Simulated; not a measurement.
# Property card for Na2Te

Na$_{2}$Te:
```yaml
crystal:
  lattice:
    - [0.00000, 3.63933, 3.63933]
    - [3.63933, 0.00000, 3.63933]
    - [3.63933, 3.63933, 0.00000]
  atoms:
    - { symbol: Na, position: [0.25000, 0.25000, 0.25000] }
    - { symbol: Na, position: [0.75000, 0.75000, 0.75000] }
    - { symbol: Te, position: [0.00000, 0.00000, 0.00000] }
```

Space group Fm-3m (No. 225), anti-fluorite; conventional cell a = b = c = 7.279 Å, α = β = γ = 90.00°.

Method: DFT-r²SCAN with PAW potentials. Geometry: relaxed at this level of theory. Other levels are named where they apply.

### Cell and energy

```
Item                                                                  Value
-----------------------------------------------------  --------------------
Volume per atom                                                    32.13 Å³
Density                                                          2.99 g/cm³
Formation energy from the elements (no fitted shifts)  -109 kJ/mol of atoms
```

### Electronic structure

```
Quantity                                                                                                                  Result
---------------------------------------------------------------------  ---------------------------------------------------------
Band gap                                                                                                        2.67 eV (direct)
Valence-band maximum                                                                                                        at Γ
Conduction-band minimum                                                                                                     at Γ
Electron effective mass                                                                                      0.24 mₑ (isotropic)
Electron effective mass with spin–orbit coupling                                                             0.24 mₑ (isotropic)
Hole effective mass, band 1 of 3 at the edge                               1.6 along [100], 18 along [110], 4.1 along [111] (mₑ)
Hole effective mass, band 2 of 3 at the edge                              1.6 along [100], 1.6 along [110], 4.1 along [111] (mₑ)
Hole effective mass, band 3 of 3 at the edge                           0.34 along [100], 0.29 along [110], 0.27 along [111] (mₑ)
Hole effective mass with spin–orbit coupling, band 1 of 2 at the edge     1.5 along [100], 2.9 along [110], 3.8 along [111] (mₑ)
Hole effective mass with spin–orbit coupling, band 2 of 2 at the edge  0.41 along [100], 0.36 along [110], 0.35 along [111] (mₑ)
HSE06 gap on the r²SCAN cell                                                                                             2.88 eV
Gap with spin–orbit coupling                                                                                             2.44 eV
```

### Mechanics

```
Quantity                               Value
----------------------------------  --------
Bulk modulus (Birch–Murnaghan fit)  20.7 GPa
Pressure derivative B′                   4.3
```

### Charges

```
Item                          Value
-------------  --------------------
Bader charges  Na +0.83, Te -1.65 e
```

Measured values beside these (the calculation is for a static lattice, so differences also hold thermal and zero-point effects unless the basis says static lattice):

| quantity | measured | r²SCAN | basis and source |
|---|---|---|---|
| ΔH_f (eV/atom) | -1.16 | -1.13 | room temperature; 298 K; as given in Amanda Wang, Ryan Kingsbury, Matthew McDermott et al., Scientific Reports (2021), doi:10.1038/s41598-021-94550-5 |

The first step of the workflow began from a Materials Project structure, measured or hypothetical; the Crystallography Open Database files this formula in space group No. 225, but the cells were not matched. Its standing as an ambient phase is unchecked. The cell was relaxed with r²SCAN under the symmetry of its start; whether a distortion lowers the energy is not shown. The references are the lowest solids computed at this level, not always the standard phases. Spin–orbit coupling is left out wherever it is not named.

Potentials: the later of the program's two PAW sets.
